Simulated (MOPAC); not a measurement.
Input for MOPAC: PM7 on C2H4 (SMILES C=C).

```
PM7 1SCF PRECISE CHARGE=0 THREADS=1
C2H4

C      0.65298551 1    -0.23933222 1     4.41943607 1
C     -0.60563602 1     0.14834024 1     4.60031077 1
H      0.97766766 1    -1.24796557 1     4.64312606 1
H      1.40729862 1     0.43880700 1     4.03968624 1
H     -0.92588122 1     1.15759531 1     4.37277886 1
H     -1.35912321 1    -0.52862313 1     4.98474031 1
```

Output:

```
*******************************************************************************
 **                                                                           **
 **                              MOPAC v23.2.5                                **
 **                                                                           **
 *******************************************************************************
 ** MOPAC's Digital Object Identifier: https://doi.org/10.5281/zenodo.6511958 **
 **                                                                           **
 ** Please cite the open-source release paper for use of this MOPAC version:  **
 ** J. E. Moussa and J. J. P. Stewart (2026)                                  **
 ** MOPAC: An open-source semiempirical molecular orbital program             **
 ** J. Open Source Softw., 11(119), 8025, https://doi.org/10.21105/joss.08025 **
 *******************************************************************************

                              PM7 CALCULATION RESULTS

 *******************************************************************************
 *  PM7        - The PM7 Hamiltonian to be used
 *
 *
 *
 *                 CHARGE ON SYSTEM = 0
 *
 *
 *
 *  PRECISE    - TIGHTER CRITERIA TO BE USED
 *  1SCF       - DO 1 SCF AND THEN STOP
 *  THREADS=1  - MULTI-THREADING NOT USED
 *  T=         - A TIME OF 172800.0 SECONDS REQUESTED
 *  DUMP=N     - RESTART FILE WRITTEN EVERY 7200.0 SECONDS REQUESTED
 *******************************************************************************
PM7 1SCF PRECISE CHARGE=0 THREADS=1
 C2H4

   ATOM   CHEMICAL          X               Y               Z
  NUMBER   SYMBOL      (ANGSTROMS)     (ANGSTROMS)     (ANGSTROMS)

     1       C          0.65298551  *  -0.23933222  *   4.41943607  *
     2       C         -0.60563602  *   0.14834024  *   4.60031077  *
     3       H          0.97766766  *  -1.24796557  *   4.64312606  *
     4       H          1.40729862  *   0.43880700  *   4.03968624  *
     5       H         -0.92588122  *   1.15759531  *   4.37277886  *
     6       H         -1.35912321  *  -0.52862313  *   4.98474031  *



          CARTESIAN COORDINATES

    NO.       ATOM           X           Y           Z

     1         C          0.6530     -0.2393      4.4194
     2         C         -0.6056      0.1483      4.6003
     3         H          0.9777     -1.2480      4.6431
     4         H          1.4073      0.4388      4.0397
     5         H         -0.9259      1.1576      4.3728
     6         H         -1.3591     -0.5286      4.9847

 General Reference for PM7:
 "Optimization of Parameters for Semiempirical Methods VI: More Modifications to the
 NDDO Approximations and Re-optimization of Parameters", J. J. P. Stewart, J. Mol. Mod., 1:32, 19 (2013)
 https://link.springer.com/article/10.1007/s00894-012-1667-x

           Empirical Formula: C2 H4  =     6 atoms



      MOLECULAR POINT GROUP   :   D2h


      RHF CALCULATION, NO. OF DOUBLY OCCUPIED LEVELS = 6


 -------------------------------------------------------------------------------
 PM7 1SCF PRECISE CHARGE=0 THREADS=1
 C2H4



     1SCF WAS SPECIFIED, SO BFGS WAS NOT USED
     SCF FIELD WAS ACHIEVED


                              PM7 CALCULATION
                                                       MOPAC v23.2.5 Linux




          FINAL HEAT OF FORMATION =         14.32800 KCAL/MOL =      59.94836 KJ/MOL


          COSMO AREA              =         71.36 SQUARE ANGSTROMS
          COSMO VOLUME            =         52.88 CUBIC ANGSTROMS

          IONIZATION POTENTIAL    =         10.755257 EV
          HOMO LUMO ENERGIES (EV) =        -10.755  1.013
          NO. OF FILLED LEVELS    =          6
          MOLECULAR WEIGHT        =         28.0536         POINT GROUP:  D2h

          MOLECULAR DIMENSIONS (Angstroms)

            Atom       Atom       Distance
            H     5    H     3     3.07950
            H     4    H     6     2.95345
            H     4    H     3     0.00366


          SCF CALCULATIONS        =          1





   ATOM   CHEMICAL          X               Y               Z
  NUMBER   SYMBOL      (ANGSTROMS)     (ANGSTROMS)     (ANGSTROMS)

     1       C          0.65298551  *  -0.23933222  *   4.41943607  *
     2       C         -0.60563602  *   0.14834024  *   4.60031077  *
     3       H          0.97766766  *  -1.24796557  *   4.64312606  *
     4       H          1.40729862  *   0.43880700  *   4.03968624  *
     5       H         -0.92588122  *   1.15759531  *   4.37277886  *
     6       H         -1.35912321  *  -0.52862313  *   4.98474031  *

                             CARTESIAN COORDINATES

   1    C        0.652985510    -0.239332220     4.419436070
   2    C       -0.605636020     0.148340240     4.600310770
   3    H        0.977667660    -1.247965570     4.643126060
   4    H        1.407298620     0.438807000     4.039686240
   5    H       -0.925881220     1.157595310     4.372778860
   6    H       -1.359123210    -0.528623130     4.984740310


           Empirical Formula: C2 H4  =     6 atoms



      MOLECULAR POINT GROUP   :   D2h


                  EIGENVALUES
 -26.90275 -20.08038 -16.32477 -14.30776 -12.14262 -10.75526   1.01258   5.46126
   5.61931   6.38545   6.45904   6.48038


              NET ATOMIC CHARGES AND DIPOLE CONTRIBUTIONS

  ATOM NO.   TYPE          CHARGE      No. of ELECS.   s-Pop       p-Pop
    1          C          -0.283412        4.2834     1.09899     3.18442
    2          C          -0.282835        4.2828     1.09918     3.18365
    3          H           0.141554        0.8584     0.85845
    4          H           0.141431        0.8586     0.85857
    5          H           0.141575        0.8584     0.85843
    6          H           0.141688        0.8583     0.85831
 DIPOLE           X         Y         Z       TOTAL
 POINT-CHG.     0.000     0.001     0.001     0.002
 HYBRID         0.002     0.000    -0.000     0.002
 SUM            0.003     0.001     0.001     0.003


          ATOMIC ORBITAL ELECTRON POPULATIONS

     Atom    s        px        py        pz
    1  C   1.09899   1.04958   1.11879   1.01606
    2  C   1.09918   1.04976   1.11839   1.01550
    3  H   0.85845
    4  H   0.85857
    5  H   0.85843
    6  H   0.85831

 **********************
 *                    *
 * JOB ENDED NORMALLY *
 *                    *
 **********************




 == MOPAC DONE ==
```

The run finished.

Cost: about 0.06 core-seconds (a rough figure).
